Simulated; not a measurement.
# NS (doublet): wave-function methods side by side at distance N1–S2 = 1.649 Å, cc-pVDZ, part 2 of 2

Gaussian basis; cc-pVDZ, core rule «outside noble gas», up to 6 orbitals frozen. Earlier steps stand in the parts before.

## 8. CCSDT(Q) on UHF

Contents of in.yaml:

```yaml
crystal:
  periodic: [false, false, false]
  atoms:
    - {symbol: N, position_ang: [0.000000, 0.000000, 0.000000]}
    - {symbol: S, position_ang: [0.000000, 0.000000, 1.649000]}
basis:
  gaussian: {orbitals: cc-pVDZ}
magnetization: {spin_polarized: true, initial_magnetization: 1}
correlation: {method: ccsdt_q, electrons: outside_noble_gas}
```

Command:

```console
dft run in.yaml --threads 1 --pin off --events-out ev --progress --plain --max-ram 2393MiB
```

Output, cut to the lines that bear on the results:

```text
Functional definition: HF
  name "HF"
  cite "Fock, Z. Phys. 61, 126 (1930) doi:10.1007/BF01340294"
  parent pbe
[...]
581 factors; integrals over basis functions are off by at most 1.4e-7 eV
[...]
mean field -12297.31835537 eV, -451.9181141380 hartree, gradient 2.2e-6 eV, S^2 1.452800; 10 other end points of the search recorded, 0 dependent functions left out
determinant -12297.31835537 eV, -451.9181141380 hartree, with singles and doubles -12304.70338408 eV, -452.1895089374 hartree
determinant -12296.73999586 eV, -451.8968598183 hartree, with singles and doubles -12304.62363649 eV, -452.1865782674 hartree
determinant -12295.13789531 eV, -451.8379837087 hartree, with singles and doubles -12301.68441850 eV, -452.0785639988 hartree
determinant -12297.31835537 eV, -451.9181141380 hartree, with singles and doubles -12304.74223451 eV, -452.1909366644 hartree
determinant -12296.73999586 eV, -451.8968598183 hartree, with singles and doubles -12304.69316598 eV, -452.1891334291 hartree
determinant -12296.41824160 eV, -451.8850355671 hartree, with singles and doubles -12304.72415754 eV, -452.1902723480 hartree
determinant -12296.41824160 eV, -451.8850355671 hartree, with singles and doubles -12304.72567161 eV, -452.1903279891 hartree
6 core orbitals not correlated: weight in the atoms' cores, before any rotation towards them, 1.000 or more for the frozen orbitals, at most 0.000 for the correlated occupied ones
reference -12297.31835537 eV, -451.9181141380 hartree; 6, 5 occupied and 20, 21 virtual orbitals, 581 factors
second order -5.97491758 eV of doubles, -0.00000000 eV of singles
cycle   1  -6.48615105 eV  change   -5.1e-1 eV  update   1.1e-1
[...]
cycle  24  -7.89502481 eV  change    1.2e-7 eV  update   4.5e-7
perturbative correction -0.06721152 eV, -0.0024699776 hartree
Total energy: -12305.28059170 eV, -452.2107209261 hartree
```

Run time: 8 s. Hardware: 1 thread of Intel Xeon Platinum 8488C, shared host.

From the report: ⟨S²⟩ of the determinant 1.453 (pure doublet: 0.75); correlation -7.9622 eV; T1 0.110; largest double amplitude 0.27. The determinant is far from a pure spin state, so its energy mixes those of several spin states (harmless only where they are near-degenerate, as at dissociation).

## 9. CASSCF and MRCISD+Q, 3 electrons in 3 orbitals

Contents of in.yaml:

```yaml
crystal:
  periodic: [false, false, false]
  atoms:
    - {symbol: N, position_ang: [0.000000, 0.000000, 0.000000]}
    - {symbol: S, position_ang: [0.000000, 0.000000, 1.649000]}
basis:
  gaussian: {orbitals: cc-pVDZ}
magnetization: {spin_polarized: false, initial_magnetization: 1}
correlation: {method: fic_mrcisd_q, electrons: outside_noble_gas, active_space: {window: {electrons: 3, orbitals: 3}}}
```

The command is unchanged.

Output, cut to the lines that bear on the results:

```text
Functional definition: HF
  name "HF"
  cite "Fock, Z. Phys. 61, 126 (1930) doi:10.1007/BF01340294"
  parent pbe
[...]
332 factors; integrals over basis functions are off by at most 1.2e-3 eV
[...]
mean field -12296.26117277 eV, -451.8792633943 hartree, gradient 1.4e-6 eV, S^2 0.750000; 8 other end points of the search recorded, 0 dependent functions left out
reference -12296.26117277 eV, -451.8792633943 hartree; 12, 11 occupied and 20, 21 virtual orbitals, 332 factors
state -12297.63961142 eV, -451.9299200803 hartree
contracted CI cycle   1: correlation 0.00000000 eV, 0.0000000000 hartree, residual 2.23e1 eV
contracted CI cycle   2: correlation -6.30930424 eV, -0.2318626542 hartree, residual 4.09e0 eV
contracted CI cycle   3: correlation -6.57061446 eV, -0.2414656276 hartree, residual 1.26e0 eV
contracted CI cycle   4: correlation -6.60093667 eV, -0.2425799483 hartree, residual 4.94e-1 eV
contracted CI cycle   5: correlation -6.60655731 eV, -0.2427865031 hartree, residual 2.30e-1 eV
contracted CI cycle   6: correlation -6.60774254 eV, -0.2428300595 hartree, residual 9.15e-2 eV
contracted CI cycle   7: correlation -6.60789010 eV, -0.2428354823 hartree, residual 2.64e-2 eV
contracted CI cycle   8: correlation -6.60790206 eV, -0.2428359217 hartree, residual 7.79e-3 eV
contracted CI cycle   9: correlation -6.60790311 eV, -0.2428359601 hartree, residual 2.32e-3 eV
contracted CI cycle  10: correlation -6.60790320 eV, -0.2428359637 hartree, residual 7.81e-4 eV
state -12297.63961142 eV, -451.9299200803 hartree; corrected -12305.00453102 eV, -452.2005758832 hartree
Total energy: -12305.00453102 eV, -452.2005758832 hartree
```

Run time: 0.87 s. Hardware: 1 thread of Intel Xeon Platinum 8488C, shared host.

From the report: 5 determinants; active occupations 1.78, 1.00, 0.22.

## 10. CASSCF and NEVPT2, 3 electrons in 3 orbitals

in.yaml, as its differences from that of step 9:

```diff
@@ -8,2 +8,2 @@
 magnetization: {spin_polarized: false, initial_magnetization: 1}
-correlation: {method: fic_mrcisd_q, electrons: outside_noble_gas, active_space: {window: {electrons: 3, orbitals: 3}}}
+correlation: {method: sc_nevpt2, electrons: outside_noble_gas, active_space: {window: {electrons: 3, orbitals: 3}}}
```

Launched as before.

Output, cut to the lines that bear on the results:

```text
Functional definition: HF
  name "HF"
  cite "Fock, Z. Phys. 61, 126 (1930) doi:10.1007/BF01340294"
  parent pbe
[...]
332 factors; integrals over basis functions are off by at most 1.2e-3 eV
[...]
mean field -12296.26117277 eV, -451.8792633943 hartree, gradient 1.4e-6 eV, S^2 0.750000; 8 other end points of the search recorded, 0 dependent functions left out
reference -12296.26117277 eV, -451.8792633943 hartree; 12, 11 occupied and 20, 21 virtual orbitals, 332 factors
state -12297.63961142 eV, -451.9299200803 hartree
state -12297.63961142 eV, -451.9299200803 hartree; corrected -12304.09515220 eV, -452.1671568282 hartree
Total energy: -12304.09515220 eV, -452.1671568282 hartree
```

Wall time 0.72 s (1 thread of Intel Xeon Platinum 8488C, shared host).

From the report: 5 determinants; active occupations 1.78, 1.00, 0.22.

## 11. CASSCF and MRCISD+Q, 11 electrons in 8 orbitals

Contents of in.yaml:

```yaml
crystal:
  periodic: [false, false, false]
  atoms:
    - {symbol: N, position_ang: [0.000000, 0.000000, 0.000000]}
    - {symbol: S, position_ang: [0.000000, 0.000000, 1.649000]}
basis:
  gaussian: {orbitals: cc-pVDZ}
magnetization: {spin_polarized: false, initial_magnetization: 1}
correlation: {method: fic_mrcisd_q, electrons: outside_noble_gas, active_space: {window: {electrons: 11, orbitals: 8}, shells: [{species: "N", l: s, shell: 2}, {species: "N", l: p, shell: 2}, {species: S, l: s, shell: 3}, {species: S, l: p, shell: 3}]}}
```

The command is unchanged.

Output, cut to the lines that bear on the results:

```text
Functional definition: HF
  name "HF"
  cite "Fock, Z. Phys. 61, 126 (1930) doi:10.1007/BF01340294"
  parent pbe
[...]
581 factors; integrals over basis functions are off by at most 1.4e-7 eV
[...]
mean field -12296.26124052 eV, -451.8792658838 hartree, gradient 1.4e-6 eV, S^2 0.750000; 8 other end points of the search recorded, 0 dependent functions left out
reference -12296.26124052 eV, -451.8792658838 hartree; 12, 11 occupied and 20, 21 virtual orbitals, 581 factors
state -12299.47670648 eV, -451.9974320785 hartree
contracted CI cycle   1: correlation 0.00000000 eV, 0.0000000000 hartree, residual 2.05e1 eV
contracted CI cycle   2: correlation -5.17206063 eV, -0.1900697225 hartree, residual 3.73e0 eV
contracted CI cycle   3: correlation -5.35179929 eV, -0.1966749963 hartree, residual 7.27e-1 eV
contracted CI cycle   4: correlation -5.35894767 eV, -0.1969376946 hartree, residual 1.80e-1 eV
contracted CI cycle   5: correlation -5.35937225 eV, -0.1969532974 hartree, residual 4.18e-2 eV
contracted CI cycle   6: correlation -5.35939471 eV, -0.1969541230 hartree, residual 9.21e-3 eV
contracted CI cycle   7: correlation -5.35939573 eV, -0.1969541603 hartree, residual 2.42e-3 eV
contracted CI cycle   8: correlation -5.35939580 eV, -0.1969541627 hartree, residual 5.73e-4 eV
state -12299.47670648 eV, -451.9974320785 hartree; corrected -12305.24749010 eV, -452.2095044649 hartree
Total energy: -12305.24749010 eV, -452.2095044649 hartree
Checks for a lower state left out: starts, orbital_swaps
```

It took 2 s on 1 thread of Intel Xeon Platinum 8488C, shared host.

From the report: 392 determinants; active occupations 2.00, 1.99, 1.96, 1.95, 1.87, 1.04, 0.14, 0.05.

## 12. CASSCF and NEVPT2, 11 electrons in 8 orbitals

Contents of in.yaml:

```yaml
crystal:
  periodic: [false, false, false]
  atoms:
    - {symbol: N, position_ang: [0.000000, 0.000000, 0.000000]}
    - {symbol: S, position_ang: [0.000000, 0.000000, 1.649000]}
basis:
  gaussian: {orbitals: cc-pVDZ}
magnetization: {spin_polarized: false, initial_magnetization: 1}
correlation: {method: sc_nevpt2, electrons: outside_noble_gas, active_space: {window: {electrons: 11, orbitals: 8}, shells: [{species: "N", l: s, shell: 2}, {species: "N", l: p, shell: 2}, {species: S, l: s, shell: 3}, {species: S, l: p, shell: 3}]}}
```

The command is unchanged.

Output, cut to the lines that bear on the results:

```text
Functional definition: HF
  name "HF"
  cite "Fock, Z. Phys. 61, 126 (1930) doi:10.1007/BF01340294"
  parent pbe
[...]
581 factors; integrals over basis functions are off by at most 1.4e-7 eV
[...]
mean field -12296.26124052 eV, -451.8792658838 hartree, gradient 1.4e-6 eV, S^2 0.750000; 8 other end points of the search recorded, 0 dependent functions left out
reference -12296.26124052 eV, -451.8792658838 hartree; 12, 11 occupied and 20, 21 virtual orbitals, 581 factors
state -12299.47670648 eV, -451.9974320785 hartree
state -12299.47670648 eV, -451.9974320785 hartree; corrected -12304.11489783 eV, -452.1678824666 hartree
Total energy: -12304.11489783 eV, -452.1678824666 hartree
Checks for a lower state left out: starts, orbital_swaps
```

Run time: 1.2 s. Hardware: 1 thread of Intel Xeon Platinum 8488C, shared host.

From the report: 392 determinants; active occupations 2.00, 1.99, 1.96, 1.95, 1.87, 1.04, 0.14, 0.05.

## 13. Natural occupations

Natural occupations of the CASSCF valence state about the gap (report; correlated orbitals 2 to 8): 1.990, 1.963, 1.953, 1.867, 1.035, 0.143, 0.051. The count of effectively unpaired electrons, Σ n²(2 − n)², is 1.15; a single determinant of this spin has 1.

## 14. Misses and costs

No level here is safe as a reference; RCCSDT(Q) serves as a yardstick only. Rows without a time come out of other runs: HF, MP2 and CCSD of CCSD(T), CCSDT of CCSDT(Q), CASSCF and MRCISD of the multireference runs.

Differences are taken before rounding.

| method | energy from the lowest RHF (kJ/mol) | from RCCSDT(Q) (kJ/mol) | time |
| --- | --- | --- | --- |
| RHF | 0.0 | +868.5 |  |
| UHF | -102.0 | +766.5 |  |
| RMP2 | -773.0 | +95.5 |  |
| UMP2 | -678.5 | +190.0 |  |
| CISD | -740.0 | +128.5 | 1.3 s |
| RCCSD | -816.7 | +51.8 |  |
| UCCSD | -818.3 | +50.2 |  |
| RCCSD(T) | -860.8 | +7.7 | 1.9 s |
| UCCSD(T) | -854.3 | +14.2 | 2.2 s |
| BCCD(T) | -860.8 | +7.7 | 2.2 s |
| RCCSDT | -863.2 | +5.3 |  |
| UCCSDT | -863.8 | +4.8 |  |
| RCCSDT(Q) | -868.5 | 0 | 8.5 s |
| UCCSDT(Q) | -870.2 | -1.7 | 8 s |
| CASSCF pair | -133.0 | +735.5 |  |
| NEVPT2 pair | -755.9 | +112.6 | 0.72 s |
| MRCISD pair | -770.6 | +97.9 |  |
| MRCISD+Q pair | -843.6 | +24.9 | 0.87 s |
| CASSCF valence | -310.3 | +558.3 |  |
| NEVPT2 valence | -757.8 | +110.7 | 1.2 s |
| MRCISD valence | -827.4 | +41.2 |  |
| MRCISD+Q valence | -867.0 | +1.5 | 2 s |

Among the levels timed on like hardware and quicker than the yardstick, those that no quicker one beats, quickest first: NEVPT2 pair (0.72 s, +112.6 kJ/mol); MRCISD+Q pair (0.87 s, +24.9 kJ/mol); RCCSD(T) (1.9 s, +7.7 kJ/mol); MRCISD+Q valence (2 s, +1.5 kJ/mol).

## 15. Results

This closing draws on all 2 parts.

| quantity | value |
| --- | --- |
| RCCSDT(Q) below the RHF energy | -9.0015 eV |
| RMP2 from RCCSDT(Q) | +95.5 kJ/mol |
| UMP2 from RCCSDT(Q) | +190.0 kJ/mol |
| RCCSD from RCCSDT(Q) | +51.8 kJ/mol |
| RCCSD(T) from RCCSDT(Q) | +7.7 kJ/mol |
| UCCSD(T) from RCCSDT(Q) | +14.2 kJ/mol |
| UCCSDT(Q) from RCCSDT(Q) | -1.7 kJ/mol |
| NEVPT2 pair from RCCSDT(Q) | +112.6 kJ/mol |
| MRCISD+Q pair from RCCSDT(Q) | +24.9 kJ/mol |
| NEVPT2 valence from RCCSDT(Q) | +110.7 kJ/mol |
| T1 diagnostic | 0.051 |
| effectively unpaired electrons | 1.15 |

In words: RCCSD(T) misses by +7.7 kJ/mol, 0.9 % of the correlation energy. CCSD(T) misses by +7.7 kJ/mol on the restricted determinant and by +14.2 kJ/mol on the unrestricted one; the two need not hold the same state or core. The occupations are near whole numbers, but T1 = 0.051 shows that the orbitals relax strongly. Warnings: spin contamination; large T1 diagnostic.
